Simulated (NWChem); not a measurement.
**H2S (hydrogen sulfide): TD-S12h/x2c-SVPall-2c (ZORA)**

We compute the excited states of H2S (hydrogen sulfide). 

The calculation is run with NWChem 7.3.0.

**The experiment to reproduce.**

NIST CCCBDB quotes, for the gas: dipole moment 0.97 D.

The results are compared with them further down.

### Step 1. The system as given

H2S: 3 atoms, total charge 0, spin state singlet. SMILES: `S`. The shape is that of a PBE0-D4/def2-TZVP optimisation.

Bond lengths: S1–H2 1.341 Å, S1–H3 1.341 Å. Angles: H2–S1–H3 92.3°.

### Step 2. The vertical excitations at TD-S12h/x2c-SVPall-2c (ZORA)

run.nw reads:

```
START run
TITLE "H2S S12h"
memory total 2200 mb

GEOMETRY units angstrom noautosym nocenter noautoz
  S      0.495500    -0.280600     0.243900
  H      0.097900     0.997700     0.162400
  H     -0.593400    -0.717100    -0.406300
END

BASIS "ao basis" spherical
  S library x2c-SVPall-2c
  H library x2c-SVPall-2c
END

RELATIVISTIC
  zora on
END

DFT
  xc s12h
  grid medium
  direct
  mulliken
  print medium
END

TDDFT
  rpa
  nroots 3
  notriplet
  cdspectrum
END

TASK tddft
```

Run with:

```bash
$ nwchem run.nw > run.out
```

Standard output:

```text
[...]
          Wavefunction type:  closed shell.
          No. of atoms     :     3
          No. of electrons :    18
[...]
          Charge           :     0
          Spin multiplicity:     1
[...]
          AO basis - number of functions:    31
[...]
              XC Information
              --------------
                         S12h Method XC Functional
                     Hartree-Fock (Exact) Exchange  0.250
                        Slater Exchange Functional  0.769 local
                S12h(GGA-part) Exchange Functional  0.750 non-local
            Perdew 1991 LDA Correlation Functional  1.000 local
           PerdewBurkeErnz. Correlation Functional  1.000 non-local
[...]
 d= 0,ls=0.0,diis     1   -400.8495423014 -4.14D+02  1.35D-02  1.73D-01     0.6
[...]
 d= 0,ls=0.0,diis     6   -400.8672172728 -1.36D-07  5.69D-06  3.11D-08     1.0
[...]
         Total DFT energy =     -400.867217272772
      One electron energy =     -578.827209637989
           Coulomb energy =      191.598273788457
    Exchange-Corr. energy =      -26.537335929591
 Nuclear repulsion energy =       12.899080413221
    Dispersion correction =       -0.000025906870
[...]
      Total Density - Mulliken Population Analysis
     ---------------------------------------------
    Atom       Charge   Shell Charges
 -----------   ------   -------------------------------------------------------
    1 S   16    16.15   2.00  1.99  1.22  0.64  5.89  0.04  1.78  2.55  0.05
    2 H    1     0.92   0.71  0.18  0.03
    3 H    1     0.92   0.71  0.18  0.03
[...]
  Root   1 singlet a              0.237085857 a.u.                6.4514 eV
[...]
     Dipole Oscillator Strength                    0.0000000010
[...]
     Total Oscillator Strength                     0.0000006297
[...]
  Root   2 singlet a              0.257184563 a.u.                6.9984 eV
[...]
     Dipole Oscillator Strength                    0.0040646572
[...]
     Total Oscillator Strength                     0.0040647868
[...]
  Root   3 singlet a              0.372619216 a.u.               10.1395 eV
[...]
     Dipole Oscillator Strength                    0.1516982770
[...]
     Total Oscillator Strength                     0.1516985788
[...]
```

Wall time 7.2 s (1 thread of Intel Xeon 6975P-C (Granite Rapids), shared host); peak memory 0.12 GiB.

The roots found:

| excited state | energy (eV) | strength | label |
| --- | --- | --- | --- |
| 1 | 6.451 | 0.0000 | singlet a |
| 2 | 6.998 | 0.0041 | singlet a |
| 3 | 10.139 | 0.1517 | singlet a |

### Step 3. Outcome

At TD-S12h/x2c-SVPall-2c (ZORA):

```
                                               quantity          value
                      ground-state or mean-field energy  -400.86722 Eh
dipole moment (of the density that the program reports)         1.34 D
                  HOMO energy (S12h Kohn–Sham orbitals)       -7.26 eV
                  LUMO energy (S12h Kohn–Sham orbitals)        1.19 eV
                HOMO–LUMO gap (S12h Kohn–Sham orbitals)        8.45 eV
                                      dispersion energy   -0.07 kJ/mol
                       lowest singlet excitation energy        6.45 eV
```

What this shows: The brightest of the 3 transitions from the ground state lies at 10.14 eV (122 nm, f = 0.152); the lowest, at 6.45 eV, has f = 0.000. The basis has no diffuse functions, so Rydberg states are missing or pushed up, and the true lowest state may lie lower. Roots above 7.3 eV lie over the negative of the HOMO energy, where those of Rydberg kind are poorly described; valence roots are less touched. The measured dipole moment is 0.97 D (NIST CCCBDB); the computed value is 0.37 D (38 %) too high.
